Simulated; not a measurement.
Species: C₃H₇Cl, charge 0, singlet. C3H7Cl (SMILES CCCCl).
B3LYP-D3(BJ)/def2-TZVP minimum from the program:
```xyz
11

C      0.8999    -0.6398     0.0082
C      2.3773    -0.2490     0.0173
C      0.0078     0.5856    -0.0017
H      0.6640    -1.2462     0.8852
H      0.6762    -1.2516    -0.8683
H      3.0115    -1.1363     0.0244
Cl    -1.7445     0.1396    -0.0126
H      2.6384     0.3393    -0.8652
H      2.6261     0.3447     0.8998
H      0.1587     1.2011     0.8831
H      0.1710     1.1957    -0.8881
```
Charge 0, spin multiplicity 1.

Property: enthalpy of formation at 298 K (by atomisation, with harmonic B3LYP-D3(BJ) thermal terms and the atoms' measured values of the G2/97 table; no spin-orbit terms), in kcal/mol. Radicals and triplets start from unrestricted determinants; spin-orbit coupling is neglected. CBS(X,Y): correlation extrapolated as X^-3, Hartree-Fock from the larger set. A bracket is a step between two methods taken in the basis named. Functionals run without relativity, which enters their misses. 'core' is core correlation in cc-pwCVTZ (1s frozen past Ne), 'X2C' scalar relativity in cc-pVTZ-DK, both at CCSD(T). Where a partner has so few electrons that a lower coupled-cluster level is exact, that level stands in.

Measured: -31.5 kcal/mol, -131.8 kJ/mol (G2/97 table in ASE (Curtiss et al.)); atomic spin-orbit terms, which the calculations lack, would raise the computed values.

Q: How far off this value is PBE/def2-TZVPD, in which direction, and which of these levels come nearer: B3LYP/def2-TZVPD, PBE0/def2-TZVPD, CCSD(T)/CBS(cc-pV(T+d)Z,cc-pV(Q+d)Z) + core + X2C?

A: PBE gives -43.7 kcal/mol, 12.2 kcal/mol below it. Errors of the others: B3LYP/def2-TZVPD 8.4; PBE0/def2-TZVPD -2.2; CCSD(T)/CBS(cc-pV(T+d)Z,cc-pV(Q+d)Z) + core + X2C -2.2; CCSD(T)/CBS(cc-pV(T+d)Z,cc-pV(Q+d)Z) + [CCSDT(Q) - CCSD(T)]/cc-pV(D+d)Z + core + X2C -2.6 kcal/mol. Nearer than PBE: B3LYP/def2-TZVPD, PBE0/def2-TZVPD, CCSD(T)/CBS(cc-pV(T+d)Z,cc-pV(Q+d)Z) + core + X2C, CCSD(T)/CBS(cc-pV(T+d)Z,cc-pV(Q+d)Z) + [CCSDT(Q) - CCSD(T)]/cc-pV(D+d)Z + core + X2C. The highest level lies far from the tabulated value, which was not checked at its source: another state or conformer, missing terms or a fault of the table are possible.
